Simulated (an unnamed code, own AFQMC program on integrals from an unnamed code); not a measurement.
**CH₄Si (singlet): AFQMC on the coupled-cluster ladder at distance Si1–C2 = 3.430 Å, 6-31G**

Aim: compute CH₄Si (singlet) with auxiliary-field quantum Monte Carlo on the same integrals as coupled cluster, and set the energies side by side.

Program: unnamed code, Gaussian basis, and an in-house AFQMC program on its integrals; all values are calculated. Level of theory: 6-31G, frozen cores. These are calculated values, not measurements.

Plan: PBE (unrestricted); r2SCAN (unrestricted); PBE0 (unrestricted); B3LYP (unrestricted); wB97M-V (unrestricted); B2PLYP (unrestricted); CCSD(T) on RHF; CCSDT(Q) on RHF; Phaseless AFQMC, CISD trial on RHF; Phaseless AFQMC, single-determinant trial on RHF; UHF; CCSD(T) on UHF; CCSDT(Q) on UHF; Phaseless AFQMC, CISD trial on UHF; Phaseless AFQMC, single-determinant trial on UHF.

7 further runs of the same task are left out: 7 that didn't finish.

### Step 1. The system

The geometry derives from a PBE0/def2-TZVP stationary point (not a proven minimum). One bond is set to the value named and the two fragments are kept rigid.

6 atoms, charge 0, spin multiplicity 1.

Atoms are counted from 1 here; the program's logs count them from 0.

Bond lengths: Si1–H3 1.493 Å, Si1–H4 1.491 Å, Si1–H5 1.491 Å, C2–H6 1.105 Å. Angles: H3–Si1–H4 109.1°, H3–Si1–H5 109.1°, H4–Si1–H5 109.2°.

### Step 2. PBE (unrestricted)

Input file in.yaml:

```yaml
crystal:
  periodic: [false, false, false]
  atoms:
    - {symbol: Si, position_ang: [0.000000, 0.070624, 0.986136]}
    - {symbol: C, position_ang: [0.000000, -0.226855, -2.430940]}
    - {symbol: H, position_ang: [0.000000, 1.388401, 1.686965]}
    - {symbol: H, position_ang: [1.215343, -0.695104, 1.386776]}
    - {symbol: H, position_ang: [-1.215343, -0.695104, 1.386776]}
    - {symbol: H, position_ang: [0.000000, 0.737161, -2.971169]}
basis:
  gaussian: {orbitals: 6-31G}
magnetization: {spin_polarized: true, initial_magnetization: 0}
hamiltonian: {xc: {name: PBE}}
output: {orbitals: {seedname: orbitals}}
```

Run with:

```sh
$ dft run in.yaml --threads 1 --pin off --events-out ev --progress --plain --max-ram 1382MiB
```

Standard output:

```text
Functional definition: PBE
  name "PBE"
  cite "Perdew, Burke & Ernzerhof, Phys. Rev. Lett. 77, 3865 (1996) doi:10.1103/PhysRevLett.77.3865"
  parent pbe
  parameter kappa = 0.804
  parameter beta = 0.06672455060314922
  exchange = pbe_x(kappa = kappa, mu = beta*pi^2/3)
  correlation = pbe_c(beta = beta)
395 factors; integrals over basis functions are off by at most 3.1e-4 eV
mean field evaluation 1: about -8963.1534 eV, gradient 1.3e1 eV
mean field evaluation 2: about -8953.8414 eV, gradient 2.7e1 eV
mean field evaluation 4: about -8964.3918 eV, gradient 2.1e0 eV
mean field evaluation 8: about -8964.4514 eV, gradient 3.4e-1 eV
mean field evaluation 16: about -8964.4424 eV, gradient 3.0e-5 eV
mean field evaluation 32: about -8964.6866 eV, gradient 3.7e-3 eV
mean field evaluation 64: about -8964.5562 eV, gradient 1.6e-4 eV
mean field evaluation 96: about -8961.5051 eV, gradient 3.5e-5 eV
mean field evaluation 128: about -8961.8407 eV, gradient 1.1e1 eV
mean field evaluation 160: about -8964.5562 eV, gradient 5.2e-6 eV
mean field evaluation 192: about -8961.4720 eV, gradient 1.3e0 eV
mean field evaluation 224: about -8964.4245 eV, gradient 2.7e0 eV
mean field -8964.68657689 eV, -329.4461552179 hartree, gradient 3.9e-6 eV, S^2 0.771653; 23 other end points of the search recorded, 0 dependent functions left out
reference -8964.68661057 eV, -329.4461564555 hartree; 12, 12 occupied and 18, 18 virtual orbitals, 395 factors
Total energy: -8964.68661057 eV, -329.4461564555 hartree
```

Wall time 4.6 s (1 thread of Intel Xeon 6975P-C (Granite Rapids), shared host).

From the report: ⟨S²⟩ of the determinant 0.772 (pure singlet: 0.00). The determinant is far from a pure spin state, so its energy mixes those of several spin states (harmless only where they are near-degenerate, as at dissociation).

### Step 3. r2SCAN (unrestricted)

Changes to in.yaml since step 2:

```diff
@@ -12,3 +12,2 @@
 magnetization: {spin_polarized: true, initial_magnetization: 0}
-hamiltonian: {xc: {name: PBE}}
-output: {orbitals: {seedname: orbitals}}
+hamiltonian: {xc: {name: r2SCAN}}
```

The command is unchanged.

Standard output (excerpt; [...] marks lines left out):

```text
Functional definition: r2SCAN
  name "r2SCAN"
  cite "Furness, Kaplan, Ning, Perdew & Sun, J. Phys. Chem. Lett. 11, 8208 (2020) doi:10.1021/acs.jpclett.0c02405"
  cite "Furness, Kaplan, Ning, Perdew & Sun, J. Phys. Chem. Lett. 11, 9248 (2020) doi:10.1021/acs.jpclett.0c03077"
  parent r2scan
[...]
395 factors; integrals over basis functions are off by at most 3.1e-4 eV
[...]
mean field -8968.97567490 eV, -329.6037766624 hartree, gradient 8.7e-6 eV, S^2 1.126963; 16 other end points of the search recorded, 0 dependent functions left out
reference -8968.97568587 eV, -329.6037770657 hartree; 12, 12 occupied and 18, 18 virtual orbitals, 395 factors
Total energy: -8968.97568587 eV, -329.6037770657 hartree
```

Wall time 8.5 s (1 thread of Intel Xeon 6975P-C (Granite Rapids), shared host).

From the report: ⟨S²⟩ of the determinant 1.127 (pure singlet: 0.00). The determinant is far from a pure spin state, so its energy mixes those of several spin states (harmless only where they are near-degenerate, as at dissociation).

### Step 4. PBE0 (unrestricted)

Changes to in.yaml since step 3:

```diff
@@ -12,2 +12,3 @@
 magnetization: {spin_polarized: true, initial_magnetization: 0}
-hamiltonian: {xc: {name: r2SCAN}}
+hamiltonian: {xc: {name: PBE0}}
+output: {orbitals: {seedname: orbitals}}
```

The command is unchanged.

Standard output (excerpt; [...] marks lines left out):

```text
Functional definition: PBE0
  name "PBE0"
  cite "Adamo & Barone, J. Chem. Phys. 110, 6158 (1999) doi:10.1063/1.478522"
  cite "Perdew, Burke & Ernzerhof, Phys. Rev. Lett. 77, 3865 (1996) doi:10.1103/PhysRevLett.77.3865"
  parent pbe
[...]
395 factors; integrals over basis functions are off by at most 3.1e-4 eV
[...]
mean field -8965.53396709 eV, -329.4772962333 hartree, gradient 5.5e-6 eV, S^2 1.066279; 10 other end points of the search recorded, 0 dependent functions left out
reference -8965.53399303 eV, -329.4772971866 hartree; 12, 12 occupied and 18, 18 virtual orbitals, 395 factors
Total energy: -8965.53399303 eV, -329.4772971866 hartree
```

Run time: 2 s. Hardware: 1 thread of Intel Xeon 6975P-C (Granite Rapids), shared host.

From the report: ⟨S²⟩ of the determinant 1.066 (pure singlet: 0.00). The determinant is far from a pure spin state, so its energy mixes those of several spin states (harmless only where they are near-degenerate, as at dissociation).

### Step 5. B3LYP (unrestricted)

Changes to in.yaml since step 4:

```diff
@@ -12,3 +12,2 @@
 magnetization: {spin_polarized: true, initial_magnetization: 0}
-hamiltonian: {xc: {name: PBE0}}
-output: {orbitals: {seedname: orbitals}}
+hamiltonian: {xc: {name: B3LYP}}
```

The command is unchanged.

Standard output (excerpt; [...] marks lines left out):

```text
Functional definition: B3LYP
  name "B3LYP"
  cite "Stephens, Devlin, Chabalowski & Frisch, J. Phys. Chem. 98, 11623 (1994) doi:10.1021/j100096a001"
  cite "Becke, Phys. Rev. A 38, 3098 (1988) doi:10.1103/PhysRevA.38.3098"
  cite "Lee, Yang & Parr, Phys. Rev. B 37, 785 (1988) doi:10.1103/PhysRevB.37.785"
  cite "Vosko, Wilk & Nusair, Can. J. Phys. 58, 1200 (1980) doi:10.1139/p80-159"
[...]
395 factors; integrals over basis functions are off by at most 3.1e-4 eV
[...]
mean field -8971.23331171 eV, -329.6867432850 hartree, gradient 6.6e-6 eV, S^2 0.951013; 10 other end points of the search recorded, 0 dependent functions left out
reference -8971.23354465 eV, -329.6867518453 hartree; 12, 12 occupied and 18, 18 virtual orbitals, 395 factors
Total energy: -8971.23354465 eV, -329.6867518453 hartree
```

It took 2.9 s on 1 thread of Intel Xeon 6975P-C (Granite Rapids), shared host.

From the report: ⟨S²⟩ of the determinant 0.951 (pure singlet: 0.00). The determinant is far from a pure spin state, so its energy mixes those of several spin states (harmless only where they are near-degenerate, as at dissociation).

### Step 6. wB97M-V (unrestricted)

Changes to in.yaml since step 5:

```diff
@@ -12,2 +12,3 @@
 magnetization: {spin_polarized: true, initial_magnetization: 0}
-hamiltonian: {xc: {name: B3LYP}}
+hamiltonian: {xc: {name: wB97M-V}}
+output: {orbitals: {seedname: orbitals}}
```

Launched as before.

Standard output (excerpt; [...] marks lines left out):

```text
Functional definition: wB97M-V
  name "wB97M-V"
  cite "Mardirossian & Head-Gordon, J. Chem. Phys. 144, 214110 (2016) doi:10.1063/1.4952647"
  cite "Becke, J. Chem. Phys. 107, 8554 (1997) doi:10.1063/1.475007"
  cite "Vydrov & Van Voorhis, J. Chem. Phys. 133, 244103 (2010) doi:10.1063/1.3521275"
  # Of w^i u^j: cxij and so on, Table III.
[...]
  gx(w, u) = 1 - cx + cx01*u + cx10*w
  gss(w, u) = css00 + css04*u^4 + css10*w + css20*w^2 + css43*w^4*u^3
  gos(w, u) = cos00 + cos10*w + (cos20 + cos21*u)*w^2 + (cos60 + cos61*u)*w^6
[...]
      + integral(e_c_pw_mod_opposite_spin*gos(b97_w_opposite, b97_u_opposite)) + vv10(b, c)
395 factors; integrals over basis functions are off by at most 3.1e-4 eV
155 factors; integrals over basis functions are off by at most 5.1e-6 eV
[...]
mean field -8968.82152966 eV, -329.5981119295 hartree, gradient 3.5e-6 eV, S^2 0.820349; 6 other end points of the search recorded, 0 dependent functions left out
reference -8968.82156751 eV, -329.5981133203 hartree; 12, 12 occupied and 18, 18 virtual orbitals, 395 factors
Total energy: -8968.82156751 eV, -329.5981133203 hartree
```

It took 10 s on 1 thread of Intel Xeon 6975P-C (Granite Rapids), shared host.

From the report: ⟨S²⟩ of the determinant 0.820 (pure singlet: 0.00). The determinant is far from a pure spin state, so its energy mixes those of several spin states (harmless only where they are near-degenerate, as at dissociation).

### Step 7. B2PLYP (unrestricted)

Changes to in.yaml since step 6:

```diff
@@ -12,3 +12,3 @@
 magnetization: {spin_polarized: true, initial_magnetization: 0}
-hamiltonian: {xc: {name: wB97M-V}}
-output: {orbitals: {seedname: orbitals}}
+hamiltonian: {xc: {name: B2PLYP}}
+correlation: {electrons: outside_noble_gas}
```

Launched as before.

Standard output (excerpt; [...] marks lines left out):

```text
Functional definition: B2PLYP
  name "B2PLYP"
  cite "Grimme, J. Chem. Phys. 124, 034108 (2006) doi:10.1063/1.2148954"
  cite "Becke, Phys. Rev. A 38, 3098 (1988) doi:10.1103/PhysRevA.38.3098"
  cite "Lee, Yang & Parr, Phys. Rev. B 37, 785 (1988) doi:10.1103/PhysRevB.37.785"
[...]
395 factors; integrals over basis functions are off by at most 3.1e-4 eV
[...]
mean field -8963.76411771 eV, -329.4122554681 hartree, gradient 1.8e-6 eV, S^2 1.120352; 10 other end points of the search recorded, 0 dependent functions left out
6 core orbitals not correlated: weight in the atoms' cores, before any rotation towards them, 1.000 or more for the frozen orbitals, at most 0.000 for the correlated occupied ones
reference -8963.76426474 eV, -329.4122608715 hartree; 6, 6 occupied and 18, 18 virtual orbitals, 395 factors
second order -3.25772404 eV of doubles, -0.00000000 eV of singles
Total energy: -8964.64385023 eV, -329.4445850421 hartree
```

It took 2.9 s on 1 thread of Intel Xeon 6975P-C (Granite Rapids), shared host.

From the report: ⟨S²⟩ of the determinant 1.120 (pure singlet: 0.00). The determinant is far from a pure spin state, so its energy mixes those of several spin states (harmless only where they are near-degenerate, as at dissociation).

### Step 8. CCSD(T) on RHF

Changes to in.yaml since step 7:

```diff
@@ -11,4 +11,3 @@
   gaussian: {orbitals: 6-31G}
-magnetization: {spin_polarized: true, initial_magnetization: 0}
-hamiltonian: {xc: {name: B2PLYP}}
-correlation: {electrons: outside_noble_gas}
+magnetization: {spin_polarized: false}
+correlation: {method: ccsd_t, electrons: outside_noble_gas, hamiltonian_folder: ham}
```

Same command.

Standard output (excerpt; [...] marks lines left out):

```text
Functional definition: HF
  name "HF"
  cite "Fock, Z. Phys. 61, 126 (1930) doi:10.1007/BF01340294"
  parent pbe
[...]
395 factors; integrals over basis functions are off by at most 3.1e-4 eV
[...]
mean field -8945.56811813 eV, -328.7435648173 hartree, gradient 4.2e-6 eV, S^2 0.000000; 1 other end points of the search recorded, 0 dependent functions left out; unrestricted orbitals would lower it
determinant -8945.56811813 eV, -328.7435648173 hartree, with singles and doubles -8951.25867153 eV, -328.9526887977 hartree
determinant -8942.37418846 eV, -328.6261900669 hartree, with singles and doubles -8947.68843700 eV, -328.8214850985 hartree
[...]
unrestricted determinant -8947.75125288 eV, -328.8237935398 hartree, S^2 1.3037
6 core orbitals not correlated: weight in the atoms' cores, before any rotation towards them, 1.000 or more for the frozen orbitals, at most 0.000 for the correlated occupied ones
reference -8945.56811813 eV, -328.7435648173 hartree; 6, 6 occupied and 18, 18 virtual orbitals, 395 factors
second order -4.06175502 eV of doubles, -0.00000000 eV of singles
cycle   1  -4.56739054 eV  change    -1.1e0 eV  update   1.3e-1
[...]
cycle  15  -5.71773782 eV  change    2.9e-6 eV  update   2.5e-6
perturbative correction -0.25970124 eV, -0.0095438447 hartree
WARN: these amplitudes may be one of several solutions (largest doubles amplitude 0.49, level shift 2.89 eV)
Total energy: -8951.54555719 eV, -328.9632316512 hartree
```

Wall time 0.9 s (1 thread of Intel Xeon 6975P-C (Granite Rapids), shared host).

From the report: correlation -5.9774 eV; T1 0.027; largest double amplitude 0.49. The report flags that the cluster equations may have other roots.

This run also writes the integrals to the folder ham.

### Step 9. CCSDT(Q) on RHF

Changes to in.yaml since step 8:

```diff
@@ -12,2 +12,2 @@
 magnetization: {spin_polarized: false}
-correlation: {method: ccsd_t, electrons: outside_noble_gas, hamiltonian_folder: ham}
+correlation: {method: ccsdt_q, electrons: outside_noble_gas}
```

Launched as before.

Standard output (excerpt; [...] marks lines left out):

```text
Functional definition: HF
  name "HF"
  cite "Fock, Z. Phys. 61, 126 (1930) doi:10.1007/BF01340294"
  parent pbe
[...]
672 factors; integrals over basis functions are off by at most 7.4e-8 eV
[...]
mean field -8945.56817853 eV, -328.7435670369 hartree, gradient 4.2e-6 eV, S^2 0.000000; 1 other end points of the search recorded, 0 dependent functions left out; unrestricted orbitals would lower it
determinant -8945.56817853 eV, -328.7435670369 hartree, with singles and doubles -8951.25877828 eV, -328.9526927207 hartree
determinant -8942.37426362 eV, -328.6261928289 hartree, with singles and doubles -8947.68856833 eV, -328.8214899249 hartree
[...]
unrestricted determinant -8947.75133812 eV, -328.8237966722 hartree, S^2 1.3038
6 core orbitals not correlated: weight in the atoms' cores, before any rotation towards them, 1.000 or more for the frozen orbitals, at most 0.000 for the correlated occupied ones
reference -8945.56817853 eV, -328.7435670369 hartree; 6, 6 occupied and 18, 18 virtual orbitals, 672 factors
second order -4.06182412 eV of doubles, -0.00000000 eV of singles
cycle   1  -4.56741682 eV  change    -1.1e0 eV  update   1.3e-1
[...]
cycle  24  -5.98567319 eV  change   -6.5e-8 eV  update   1.9e-7
perturbative correction -0.01544275 eV, -0.0005675106 hartree
WARN: these amplitudes may be one of several solutions (largest doubles amplitude 0.55, level shift 2.89 eV)
Total energy: -8951.56929447 eV, -328.9641039801 hartree
```

Run time: 2.4 s. Hardware: 1 thread of Intel Xeon 6975P-C (Granite Rapids), shared host.

From the report: correlation -6.0011 eV; T1 0.029; largest double amplitude 0.55. The report flags that the cluster equations may have other roots.

### Step 10. Phaseless AFQMC, CISD trial on RHF

It reads the integrals that the CCSD(T) run on this determinant wrote.

Run with:

```sh
$ afqmc ham --method phaseless --trial cisd --walkers 70 --populations 1 --least-time 40 --time-step 0.005 --steps-per-block 50 --equilibration-blocks 40 --max-blocks 300 --target-error 0.00084 --factor-cut 1e-05 --seed 3684 --release-times 0.24,0.51,0.99,1.62,2.4 --release-step 0.03 --release-every 4 --taylor-order 6
```

Standard output:

```text
orbitals 24  electrons 6 6  factors 152 of 395
reference energy -328.74356482 Eh
CCSD correlation -0.21012296 Eh in 14 cycles, weight of the determinant in the CISD state 0.7226
energy of the start -328.953688 Eh
 block  time / (1/Eh)  mean weight  energy / Eh
     1     0.250  1.0003  -328.949746
     2     0.500  1.0004  -328.948978
     3     0.750  1.0009  -328.950943
     4     1.000  0.9998  -328.950772
     5     1.250  0.9998  -328.952861
     6     1.500  1.0004  -328.951852
     7     1.750  0.9992  -328.951696
     8     2.000  0.9989  -328.957185
     9     2.250  0.9990  -328.959001
    10     2.500  1.0005  -328.970405
    13     3.250  1.0006  -328.963976
    19     4.750  1.0002  -328.953503
    25     6.250  1.0003  -328.959156
    31     7.750  0.9998  -328.962258
    37     9.250  0.9999  -328.958250
    43    10.750  0.9989  -328.962245
    49    12.250  0.9998  -328.957286
    55    13.750  0.9993  -328.960619
    61    15.250  1.0002  -328.961124
    67    16.750  1.0002  -328.950702
    73    18.250  0.9997  -328.965111
    79    19.750  0.9994  -328.955966
    85    21.250  1.0016  -328.968035
    91    22.750  1.0007  -328.969076
    97    24.250  1.0005  -328.960977
   103    25.750  1.0014  -328.962915
   109    27.250  0.9992  -328.957805
   115    28.750  1.0005  -328.961126
   121    30.250  0.9978  -328.959527
   127    31.750  0.9996  -328.962852
   133    33.250  0.9998  -328.981421
   139    34.750  1.0008  -328.962010
   145    36.250  0.9999  -328.963321
   151    37.750  0.9993  -328.959987
   157    39.250  0.9978  -328.963580
   163    40.750  1.0001  -328.964201
   169    42.250  1.0007  -328.959661
   175    43.750  0.9988  -328.968352
   181    45.250  0.9986  -328.949822
   187    46.750  1.0001  -328.953977
   193    48.250  1.0008  -328.975460
   199    49.750  0.9990  -328.962196
   205    51.250  0.9992  -328.968100
   211    52.750  1.0003  -328.967473
   217    54.250  1.0002  -328.964592
   223    55.750  0.9974  -328.948622
   229    57.250  0.9995  -328.961834
   235    58.750  1.0009  -328.959870
   241    60.250  1.0011  -328.957242
   247    61.750  1.0002  -328.951282
blocks merged  error / Eh  count
     1  0.000457  210
     2  0.000559  105
     4  0.000673  52
     8  0.000801  26
    16  0.000962  13
released: time / (1/Eh)  energy / Eh  error  mean overlap
  0.24  -328.960711  0.001059  1.0000
  0.51  -328.961794  0.000971  0.9857
  0.99  -328.962013  0.001059  0.9878
  1.62  -328.963992  0.001552  0.9657
  2.40  -328.962348  0.001055  0.9747
energy -328.961001 +/- 0.000801 Eh
```

Energy -8951.4849 ± 0.0218 eV. Caveats: constraint bias not in the error; other roots. The error still grows with block length (0.0183 to 0.0262 eV), so the bar may be too small.

### Step 11. Phaseless AFQMC, single-determinant trial on RHF

It reads the integrals that the CCSD(T) run on this determinant wrote.

Run with:

```sh
$ afqmc ham --method phaseless --trial hf --walkers 140 --populations 1 --least-time 40 --time-step 0.005 --steps-per-block 20 --equilibration-blocks 160 --max-blocks 600 --target-error 0.00252 --factor-cut 1e-05 --seed 6202 --taylor-order 6
```

Standard output:

```text
orbitals 24  electrons 6 6  factors 152 of 395
reference energy -328.74356482 Eh
CCSD correlation -0.21012296 Eh in 14 cycles, weight of the determinant in the CISD state 0.7226
energy of the start -328.743565 Eh
 block  time / (1/Eh)  mean weight  energy / Eh
     1     0.100  1.0000  -328.769651
     2     0.200  0.9996  -328.788707
     3     0.300  1.0019  -328.809055
     4     0.400  1.0013  -328.821715
     5     0.500  1.0011  -328.831719
     6     0.600  1.0004  -328.846070
     7     0.700  1.0009  -328.855379
     8     0.800  1.0002  -328.864131
     9     0.900  1.0002  -328.873371
    10     1.000  1.0004  -328.875315
    20     2.000  1.0010  -328.906610
    39     3.900  1.0012  -328.983613
    58     5.800  1.0005  -329.026161
    77     7.700  0.9977  -328.949536
    96     9.600  1.0004  -328.961513
   115    11.500  1.0010  -328.973764
   134    13.400  0.9999  -328.917346
   153    15.300  0.9998  -328.924552
   172    17.200  1.0002  -328.953377
   191    19.100  0.9989  -328.915268
   210    21.000  1.0013  -328.968506
   229    22.900  1.0005  -328.992518
   248    24.800  1.0008  -329.046669
   267    26.700  1.0002  -328.924498
   286    28.600  1.0015  -328.911960
   305    30.500  1.0002  -328.933393
   324    32.400  0.9995  -328.937123
   343    34.300  1.0002  -328.949978
   362    36.200  1.0000  -328.905982
   381    38.100  1.0004  -328.937131
   400    40.000  1.0009  -328.964366
   419    41.900  0.9998  -328.934298
   438    43.800  0.9997  -328.944531
   457    45.700  1.0008  -328.927303
   476    47.600  0.9992  -328.928771
   495    49.500  0.9991  -328.932215
   514    51.400  0.9992  -328.925707
   533    53.300  0.9994  -328.920166
   552    55.200  1.0014  -329.012590
   571    57.100  1.0005  -328.931484
   590    59.000  0.9991  -328.916349
   609    60.900  0.9996  -328.904043
   628    62.800  0.9998  -328.946016
   647    64.700  0.9990  -328.922422
   666    66.600  0.9986  -328.931969
   685    68.500  0.9988  -328.928684
   704    70.400  0.9992  -328.946314
   723    72.300  1.0008  -328.921463
   742    74.200  0.9989  -328.921232
blocks merged  error / Eh  count
     1  0.001037  600
     2  0.001385  300
     4  0.001801  150
     8  0.002216  75
    16  0.002539  37
    32  0.002822  18
    64  0.002084  9
energy -328.938577 +/- 0.002822 Eh
```

Energy -8950.8747 ± 0.0768 eV. Caveats: constraint bias not in the error; other roots.

(Part 1 of 2 ends here.)
